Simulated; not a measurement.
# BH3 (triplet): wB97M-V, B2PLYP, RPA-PBE over vertical spin and charge gaps and displaced geometries, cc-pVDZ, part 2 of 2

Gaussian basis; cc-pVDZ, all electrons in the functionals, frozen cores in the correlation of double hybrids and RPA. The steps go on from the part before.

## Step 13: B2PLYP, charge 1, quartet

in.yaml

```yaml
crystal:
  periodic: [false, false, false]
  atoms:
    - {symbol: B, position_ang: [-0.114887, 0.000009, 0.089052]}
    - {symbol: H, position_ang: [0.311423, 0.539087, -0.991887]}
    - {symbol: H, position_ang: [0.609492, -0.000048, 1.028622]}
    - {symbol: H, position_ang: [0.311340, -0.539134, -0.991888]}
basis:
  gaussian: {orbitals: cc-pVDZ}
total_charge: 1
magnetization: {spin_polarized: true, initial_magnetization: 3}
hamiltonian: {xc: {name: B2PLYP}}
correlation: {electrons: outside_noble_gas}
```

Launch:

```sh
$ dft run in.yaml --threads 1 --pin off --events-out ev --progress --plain --max-ram 2393MiB
```

The program printed, shortened:

```text
Functional definition: B2PLYP
  name "B2PLYP"
  cite "Grimme, J. Chem. Phys. 124, 034108 (2006) doi:10.1063/1.2148954"
  cite "Becke, Phys. Rev. A 38, 3098 (1988) doi:10.1103/PhysRevA.38.3098"
  cite "Lee, Yang & Parr, Phys. Rev. B 37, 785 (1988) doi:10.1103/PhysRevB.37.785"
[...]
261 factors; integrals over basis functions are off by at most 1.3e-3 eV
[...]
mean field -704.62288046 eV, -25.8944132464 hartree, gradient 6.2e-6 eV, S^2 3.751439; 0 other end points of the search recorded, 0 dependent functions left out
1 core orbitals not correlated: weight in the atoms' cores, before any rotation towards them, 1.000 or more for the frozen orbitals, at most 0.000 for the correlated occupied ones
reference -704.62299023 eV, -25.8944172804 hartree; 4, 1 occupied and 24, 27 virtual orbitals, 261 factors
second order -1.91501450 eV of doubles, -0.00000000 eV of singles
Total energy: -705.14004414 eV, -25.9134186612 hartree
```

Run time: 0.57 s. Hardware: 1 thread of Intel Xeon Platinum 8259CL at 2.50GHz, shared host.

From the report: ⟨S²⟩ of the determinant 3.751 (pure quartet: 3.75).

From charge 0, triplet: +319.0 kcal/mol.

## Step 14: B2PLYP, displaced geometry v1

in.yaml

```yaml
crystal:
  periodic: [false, false, false]
  atoms:
    - {symbol: B, position_ang: [-0.114206, -0.000529, 0.095527]}
    - {symbol: H, position_ang: [0.311271, 0.522407, -0.996565]}
    - {symbol: H, position_ang: [0.657304, 0.042583, 0.981331]}
    - {symbol: H, position_ang: [0.256375, -0.559318, -1.009377]}
basis:
  gaussian: {orbitals: cc-pVDZ}
magnetization: {spin_polarized: true, initial_magnetization: 2}
hamiltonian: {xc: {name: B2PLYP}}
correlation: {electrons: outside_noble_gas}
```

Same command.

The program printed, shortened:

```text
Functional definition: B2PLYP
  name "B2PLYP"
  cite "Grimme, J. Chem. Phys. 124, 034108 (2006) doi:10.1063/1.2148954"
  cite "Becke, Phys. Rev. A 38, 3098 (1988) doi:10.1103/PhysRevA.38.3098"
  cite "Lee, Yang & Parr, Phys. Rev. B 37, 785 (1988) doi:10.1103/PhysRevB.37.785"
[...]
261 factors; integrals over basis functions are off by at most 1.3e-3 eV
[...]
mean field -718.20127727 eV, -26.3934101255 hartree, gradient 3.9e-6 eV, S^2 2.003251; 0 other end points of the search recorded, 0 dependent functions left out
1 core orbitals not correlated: weight in the atoms' cores, before any rotation towards them, 1.000 or more for the frozen orbitals, at most 0.000 for the correlated occupied ones
reference -718.20138873 eV, -26.3934142216 hartree; 4, 2 occupied and 24, 26 virtual orbitals, 261 factors
second order -2.83432239 eV of doubles, -0.00000000 eV of singles
Total energy: -718.96665578 eV, -26.4215372668 hartree
```

It took 0.57 s on 1 thread of Intel Xeon Platinum 8259CL at 2.50GHz, shared host.

From the report: ⟨S²⟩ of the determinant 2.003 (pure triplet: 2.00).

From charge 0, triplet: +0.2 kcal/mol.

## Step 15: B2PLYP, displaced geometry v2

in.yaml

```yaml
crystal:
  periodic: [false, false, false]
  atoms:
    - {symbol: B, position_ang: [-0.096070, 0.006930, 0.086383]}
    - {symbol: H, position_ang: [0.165366, 0.554382, -0.982963]}
    - {symbol: H, position_ang: [0.540055, -0.017176, 1.029366]}
    - {symbol: H, position_ang: [0.325012, -0.611533, -0.972930]}
basis:
  gaussian: {orbitals: cc-pVDZ}
magnetization: {spin_polarized: true, initial_magnetization: 2}
hamiltonian: {xc: {name: B2PLYP}}
correlation: {electrons: outside_noble_gas}
```

Launched as before.

The program printed, shortened:

```text
Functional definition: B2PLYP
  name "B2PLYP"
  cite "Grimme, J. Chem. Phys. 124, 034108 (2006) doi:10.1063/1.2148954"
  cite "Becke, Phys. Rev. A 38, 3098 (1988) doi:10.1103/PhysRevA.38.3098"
  cite "Lee, Yang & Parr, Phys. Rev. B 37, 785 (1988) doi:10.1103/PhysRevB.37.785"
[...]
263 factors; integrals over basis functions are off by at most 1.0e-3 eV
[...]
mean field -718.12477742 eV, -26.3905988077 hartree, gradient 4.1e-6 eV, S^2 2.004099; 0 other end points of the search recorded, 0 dependent functions left out
1 core orbitals not correlated: weight in the atoms' cores, before any rotation towards them, 1.000 or more for the frozen orbitals, at most 0.000 for the correlated occupied ones
reference -718.12488599 eV, -26.3906027976 hartree; 4, 2 occupied and 24, 26 virtual orbitals, 263 factors
second order -2.81502924 eV of doubles, -0.00000000 eV of singles
Total energy: -718.88494389 eV, -26.4185344101 hartree
```

Wall time 0.6 s (1 thread of Intel Xeon Platinum 8259CL at 2.50GHz, shared host).

From the report: ⟨S²⟩ of the determinant 2.004 (pure triplet: 2.00).

From charge 0, triplet: +2.1 kcal/mol.

## Step 16: RPA-PBE, charge 0, triplet

in.yaml

```yaml
crystal:
  periodic: [false, false, false]
  atoms:
    - {symbol: B, position_ang: [-0.114887, 0.000009, 0.089052]}
    - {symbol: H, position_ang: [0.311423, 0.539087, -0.991887]}
    - {symbol: H, position_ang: [0.609492, -0.000048, 1.028622]}
    - {symbol: H, position_ang: [0.311340, -0.539134, -0.991888]}
basis:
  gaussian: {orbitals: cc-pVDZ}
magnetization: {spin_polarized: true, initial_magnetization: 2}
hamiltonian: {xc: {name: PBE}}
correlation: {method: rpa, electrons: outside_noble_gas}
```

Same command.

The program printed:

```text
Functional definition: PBE
  name "PBE"
  cite "Perdew, Burke & Ernzerhof, Phys. Rev. Lett. 77, 3865 (1996) doi:10.1103/PhysRevLett.77.3865"
  parent pbe
  parameter kappa = 0.804
  parameter beta = 0.06672455060314922
  exchange = pbe_x(kappa = kappa, mu = beta*pi^2/3)
  correlation = pbe_c(beta = beta)
261 factors; integrals over basis functions are off by at most 1.3e-3 eV
mean field evaluation 1: about -717.5566 eV, gradient 1.2e1 eV
mean field evaluation 2: about -717.5543 eV, gradient 1.2e1 eV
mean field evaluation 4: about -718.7758 eV, gradient 1.1e0 eV
mean field evaluation 8: about -718.7853 eV, gradient 6.9e-3 eV
mean field -718.78527821 eV, -26.4148717641 hartree, gradient 6.8e-6 eV, S^2 2.002884; 0 other end points of the search recorded, 0 dependent functions left out
1 core orbitals not correlated: weight in the atoms' cores, before any rotation towards them, 1.000 or more for the frozen orbitals, at most 0.000 for the correlated occupied ones
reference -714.46831754 eV, -26.2562263854 hartree; 4, 2 occupied and 24, 26 virtual orbitals, 261 factors
Total energy: -719.60813574 eV, -26.4451112206 hartree
```

Wall time 0.54 s (1 thread of Intel Xeon Platinum 8259CL at 2.50GHz, shared host).

From the report: ⟨S²⟩ of the determinant 2.003 (pure triplet: 2.00).

## Step 17: RPA-PBE, charge 0, singlet

in.yaml, as its differences from that of step 16:

```diff
@@ -9,3 +9,3 @@
   gaussian: {orbitals: cc-pVDZ}
-magnetization: {spin_polarized: true, initial_magnetization: 2}
+magnetization: {spin_polarized: true, initial_magnetization: 0}
 hamiltonian: {xc: {name: PBE}}
```

Same command.

The program printed, shortened:

```text
Functional definition: PBE
  name "PBE"
  cite "Perdew, Burke & Ernzerhof, Phys. Rev. Lett. 77, 3865 (1996) doi:10.1103/PhysRevLett.77.3865"
  parent pbe
[...]
261 factors; integrals over basis functions are off by at most 1.3e-3 eV
[...]
mean field -718.64380212 eV, -26.4096726137 hartree, gradient 6.7e-6 eV, S^2 0.745837; 9 other end points of the search recorded, 0 dependent functions left out
1 core orbitals not correlated: weight in the atoms' cores, before any rotation towards them, 1.000 or more for the frozen orbitals, at most 0.000 for the correlated occupied ones
reference -713.78823266 eV, -26.2312337274 hartree; 3, 3 occupied and 25, 25 virtual orbitals, 261 factors
Total energy: -719.42966439 eV, -26.4385525193 hartree
```

Wall time 2.3 s (1 thread of Intel Xeon Platinum 8259CL at 2.50GHz, shared host).

From the report: ⟨S²⟩ of the determinant 0.746 (pure singlet: 0.00). The determinant is far from a pure spin state, so its energy mixes those of several spin states (harmless only where they are near-degenerate, as at dissociation).

From charge 0, triplet: +4.1 kcal/mol.

## Step 18: RPA-PBE, charge 0, quintet

in.yaml, as its differences from that of step 17:

```diff
@@ -9,3 +9,3 @@
   gaussian: {orbitals: cc-pVDZ}
-magnetization: {spin_polarized: true, initial_magnetization: 0}
+magnetization: {spin_polarized: true, initial_magnetization: 4}
 hamiltonian: {xc: {name: PBE}}
```

Launched as before.

The program printed, shortened:

```text
Functional definition: PBE
  name "PBE"
  cite "Perdew, Burke & Ernzerhof, Phys. Rev. Lett. 77, 3865 (1996) doi:10.1103/PhysRevLett.77.3865"
  parent pbe
[...]
261 factors; integrals over basis functions are off by at most 1.3e-3 eV
[...]
a density is far from that of the atoms, so the factors are made again for it
288 factors; integrals over basis functions are off by at most 1.1e-3 eV
[...]
mean field -708.56865375 eV, -26.0394177403 hartree, gradient 1.4e-6 eV, S^2 6.000726; 8 other end points of the search recorded, 0 dependent functions left out
1 core orbitals not correlated: weight in the atoms' cores, before any rotation towards them, 1.000 or more for the frozen orbitals, at most 0.000 for the correlated occupied ones
reference -704.15117349 eV, -25.8770783351 hartree; 5, 1 occupied and 23, 27 virtual orbitals, 288 factors
Total energy: -708.93484421 eV, -26.0528749916 hartree
```

Wall time 3.2 s (1 thread of Intel Xeon Platinum 8259CL at 2.50GHz, shared host).

From the report: ⟨S²⟩ of the determinant 6.001 (pure quintet: 6.00).

From charge 0, triplet: +246.1 kcal/mol.

## Step 19: RPA-PBE, charge 1, doublet

in.yaml, as its differences from that of step 18:

```diff
@@ -9,3 +9,4 @@
   gaussian: {orbitals: cc-pVDZ}
-magnetization: {spin_polarized: true, initial_magnetization: 4}
+total_charge: 1
+magnetization: {spin_polarized: true, initial_magnetization: 1}
 hamiltonian: {xc: {name: PBE}}
```

Same command.

The program printed:

```text
Functional definition: PBE
  name "PBE"
  cite "Perdew, Burke & Ernzerhof, Phys. Rev. Lett. 77, 3865 (1996) doi:10.1103/PhysRevLett.77.3865"
  parent pbe
  parameter kappa = 0.804
  parameter beta = 0.06672455060314922
  exchange = pbe_x(kappa = kappa, mu = beta*pi^2/3)
  correlation = pbe_c(beta = beta)
261 factors; integrals over basis functions are off by at most 1.3e-3 eV
mean field evaluation 1: about -707.9050 eV, gradient 1.3e1 eV
mean field evaluation 2: about -707.9020 eV, gradient 1.3e1 eV
mean field evaluation 4: about -709.3267 eV, gradient 1.0e0 eV
mean field evaluation 8: about -709.3362 eV, gradient 2.9e-2 eV
mean field evaluation 16: about -709.3363 eV, gradient 3.3e-6 eV
mean field -709.33625604 eV, -26.0676266041 hartree, gradient 3.3e-6 eV, S^2 0.755789; 2 other end points of the search recorded, 0 dependent functions left out
1 core orbitals not correlated: weight in the atoms' cores, before any rotation towards them, 1.000 or more for the frozen orbitals, at most 0.000 for the correlated occupied ones
reference -705.53320531 eV, -25.9278670677 hartree; 3, 2 occupied and 25, 26 virtual orbitals, 261 factors
Total energy: -710.17900125 eV, -26.0985969192 hartree
```

Wall time 0.69 s (1 thread of Intel Xeon Platinum 8259CL at 2.50GHz, shared host).

From the report: ⟨S²⟩ of the determinant 0.756 (pure doublet: 0.75).

From charge 0, triplet: +217.4 kcal/mol.

## Step 20: RPA-PBE, charge 1, quartet

in.yaml, as its differences from that of step 19:

```diff
@@ -10,3 +10,3 @@
 total_charge: 1
-magnetization: {spin_polarized: true, initial_magnetization: 1}
+magnetization: {spin_polarized: true, initial_magnetization: 3}
 hamiltonian: {xc: {name: PBE}}
```

Same command.

The program printed:

```text
Functional definition: PBE
  name "PBE"
  cite "Perdew, Burke & Ernzerhof, Phys. Rev. Lett. 77, 3865 (1996) doi:10.1103/PhysRevLett.77.3865"
  parent pbe
  parameter kappa = 0.804
  parameter beta = 0.06672455060314922
  exchange = pbe_x(kappa = kappa, mu = beta*pi^2/3)
  correlation = pbe_c(beta = beta)
261 factors; integrals over basis functions are off by at most 1.3e-3 eV
mean field evaluation 1: about -703.6087 eV, gradient 1.3e1 eV
mean field evaluation 2: about -703.6066 eV, gradient 1.3e1 eV
mean field evaluation 4: about -705.0117 eV, gradient 4.8e-1 eV
mean field evaluation 8: about -705.0143 eV, gradient 2.5e-2 eV
mean field evaluation 16: about -705.0144 eV, gradient 7.8e-7 eV
mean field -705.01435339 eV, -25.9087996111 hartree, gradient 7.8e-7 eV, S^2 3.750818; 0 other end points of the search recorded, 0 dependent functions left out
1 core orbitals not correlated: weight in the atoms' cores, before any rotation towards them, 1.000 or more for the frozen orbitals, at most 0.000 for the correlated occupied ones
reference -701.68323197 eV, -25.7863831571 hartree; 4, 1 occupied and 24, 27 virtual orbitals, 261 factors
Total energy: -705.65216985 eV, -25.9322389339 hartree
```

Wall time 0.54 s (1 thread of Intel Xeon Platinum 8259CL at 2.50GHz, shared host).

From the report: ⟨S²⟩ of the determinant 3.751 (pure quartet: 3.75).

From charge 0, triplet: +321.8 kcal/mol.

## Step 21: RPA-PBE, displaced geometry v1

in.yaml

```yaml
crystal:
  periodic: [false, false, false]
  atoms:
    - {symbol: B, position_ang: [-0.114206, -0.000529, 0.095527]}
    - {symbol: H, position_ang: [0.311271, 0.522407, -0.996565]}
    - {symbol: H, position_ang: [0.657304, 0.042583, 0.981331]}
    - {symbol: H, position_ang: [0.256375, -0.559318, -1.009377]}
basis:
  gaussian: {orbitals: cc-pVDZ}
magnetization: {spin_polarized: true, initial_magnetization: 2}
hamiltonian: {xc: {name: PBE}}
correlation: {method: rpa, electrons: outside_noble_gas}
```

Launched as before.

The program printed:

```text
Functional definition: PBE
  name "PBE"
  cite "Perdew, Burke & Ernzerhof, Phys. Rev. Lett. 77, 3865 (1996) doi:10.1103/PhysRevLett.77.3865"
  parent pbe
  parameter kappa = 0.804
  parameter beta = 0.06672455060314922
  exchange = pbe_x(kappa = kappa, mu = beta*pi^2/3)
  correlation = pbe_c(beta = beta)
261 factors; integrals over basis functions are off by at most 1.3e-3 eV
mean field evaluation 1: about -717.5364 eV, gradient 1.2e1 eV
mean field evaluation 2: about -717.5346 eV, gradient 1.2e1 eV
mean field evaluation 4: about -718.7676 eV, gradient 1.1e0 eV
mean field evaluation 8: about -718.7778 eV, gradient 8.6e-3 eV
mean field -718.77780104 eV, -26.4145969830 hartree, gradient 3.6e-6 eV, S^2 2.002790; 0 other end points of the search recorded, 0 dependent functions left out
1 core orbitals not correlated: weight in the atoms' cores, before any rotation towards them, 1.000 or more for the frozen orbitals, at most 0.000 for the correlated occupied ones
reference -714.45913525 eV, -26.2558889425 hartree; 4, 2 occupied and 24, 26 virtual orbitals, 261 factors
Total energy: -719.60047307 eV, -26.4448296226 hartree
```

It took 0.54 s on 1 thread of Intel Xeon Platinum 8259CL at 2.50GHz, shared host.

From the report: ⟨S²⟩ of the determinant 2.003 (pure triplet: 2.00).

From charge 0, triplet: +0.2 kcal/mol.

## Step 22: RPA-PBE, displaced geometry v2

in.yaml

```yaml
crystal:
  periodic: [false, false, false]
  atoms:
    - {symbol: B, position_ang: [-0.096070, 0.006930, 0.086383]}
    - {symbol: H, position_ang: [0.165366, 0.554382, -0.982963]}
    - {symbol: H, position_ang: [0.540055, -0.017176, 1.029366]}
    - {symbol: H, position_ang: [0.325012, -0.611533, -0.972930]}
basis:
  gaussian: {orbitals: cc-pVDZ}
magnetization: {spin_polarized: true, initial_magnetization: 2}
hamiltonian: {xc: {name: PBE}}
correlation: {method: rpa, electrons: outside_noble_gas}
```

Launched as before.

The program printed:

```text
Functional definition: PBE
  name "PBE"
  cite "Perdew, Burke & Ernzerhof, Phys. Rev. Lett. 77, 3865 (1996) doi:10.1103/PhysRevLett.77.3865"
  parent pbe
  parameter kappa = 0.804
  parameter beta = 0.06672455060314922
  exchange = pbe_x(kappa = kappa, mu = beta*pi^2/3)
  correlation = pbe_c(beta = beta)
263 factors; integrals over basis functions are off by at most 1.0e-3 eV
mean field evaluation 1: about -717.2888 eV, gradient 1.3e1 eV
mean field evaluation 2: about -717.2855 eV, gradient 1.3e1 eV
mean field evaluation 4: about -718.6754 eV, gradient 9.3e-1 eV
mean field evaluation 8: about -718.6825 eV, gradient 1.5e-2 eV
mean field -718.68247390 eV, -26.4110937752 hartree, gradient 5.2e-6 eV, S^2 2.003161; 0 other end points of the search recorded, 0 dependent functions left out
1 core orbitals not correlated: weight in the atoms' cores, before any rotation towards them, 1.000 or more for the frozen orbitals, at most 0.000 for the correlated occupied ones
reference -714.35616996 eV, -26.2521050379 hartree; 4, 2 occupied and 24, 26 virtual orbitals, 263 factors
Total energy: -719.49222489 eV, -26.4408515754 hartree
```

Wall time 0.54 s (1 thread of Intel Xeon Platinum 8259CL at 2.50GHz, shared host).

From the report: ⟨S²⟩ of the determinant 2.003 (pure triplet: 2.00).

From charge 0, triplet: +2.7 kcal/mol.

## Step 23: Against the wave-function levels

The yardstick is full CI for this spin, exact in this basis with these frozen cores. It comes from earlier runs at the same points. Energies in kcal/mol, counted from charge 0, triplet; blanks weren't run or aren't comparable.

| level | triplet to singlet | triplet to quintet | ionisation to the doublet cation | ionisation to the quartet cation | displacement v1 | displacement v2 |
| --- | --- | --- | --- | --- | --- | --- |
| FCI | 9.8 | 244.1 | 214.7 | 315.1 | 0.2 | 2.8 |
| wB97M-V |  | 247.7 | 212.9 | 321.6 | 0.2 | 1.9 |
| B2PLYP |  | 247.6 | 213.9 | 319.0 | 0.2 | 2.1 |
| RPA-PBE |  | 246.1 | 217.4 | 321.8 | 0.2 | 2.7 |

Largest miss and mean time a point (FCI took 38 s a point; shared hosts):

| level | largest miss (kcal/mol) | where | time a point |
| --- | --- | --- | --- |
| wB97M-V | +6.5 | ionisation to the quartet cation | 2.4 s |
| B2PLYP | +3.9 | ionisation to the quartet cation | 1.3 s |
| RPA-PBE | +6.7 | ionisation to the quartet cation | 1.2 s |

## Step 24: What came out

This closing draws on all 2 parts.

```
                             quantity                                             value
              triplet to singlet, FCI                                      9.8 kcal/mol
              triplet to quintet, FCI                                    244.1 kcal/mol
ionisation to the doublet cation, FCI                                    214.7 kcal/mol
ionisation to the quartet cation, FCI                                    315.1 kcal/mol
                 displacement v1, FCI                                      0.2 kcal/mol
                 displacement v2, FCI                                      2.8 kcal/mol
                largest miss, wB97M-V  +6.5 kcal/mol (ionisation to the quartet cation)
                 largest miss, B2PLYP  +3.9 kcal/mol (ionisation to the quartet cation)
                largest miss, RPA-PBE  +6.7 kcal/mol (ionisation to the quartet cation)
```

What this shows: Of the functionals, B2PLYP keep the smallest largest miss at the points compared (at most 3.9 kcal/mol) and RPA-PBE strays most (6.7 kcal/mol, at ionisation to the quartet cation). wB97M-V, B2PLYP, RPA-PBE clearly break the spin symmetry at some points (⟨S²⟩ up to 0.75 above the pure value), so energy there is bought with a mixed spin. Functionals and the yardstick converge differently with the basis, so part of each miss in cc-pVDZ is the basis.
